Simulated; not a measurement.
KI (rock salt, Fm-3m), r²SCAN (plane waves, PAW), all energies at zero smearing, with the estimated change up to a 700 eV cutoff added, with one set of potentials and settings (totals compare only within such a set). Cell of 2 atoms (1 K, 1 I): -9073.923 eV.

| element | reference phase | E (eV/atom) |
|---|---|---|
| K | Im-3m, 1 atoms in the cell | -1542.4813 |
| I | Cmce, 4 atoms in the cell | -7528.0245 |

Formation energy per atom, worked out: (-9073.923 − 1×(-1542.4813) − 1×(-7528.0245))/2 = -1.709 eV/atom (-165 kJ per mol of atoms), at 0 K, without zero-point energy or fitted corrections.

Measured, for comparison: ΔH_f (eV/atom) -1.70 [room temperature; 298 K; as given in Amanda Wang, Ryan Kingsbury, Matthew McDermott et al., Scientific Reports (2021), doi:10.1038/s41598-021-94550-5] against -1.71. The calculation is for a static lattice.

The cell was relaxed with r²SCAN under the symmetry of its start; of distortions, only those at the zone centre were tested. The references are the lowest solids computed at this level, not always the standard phases. Scalar-relativistic: spin–orbit coupling is off unless named, which matters more the heavier the elements.

Potentials: the later of the program's two PAW sets.
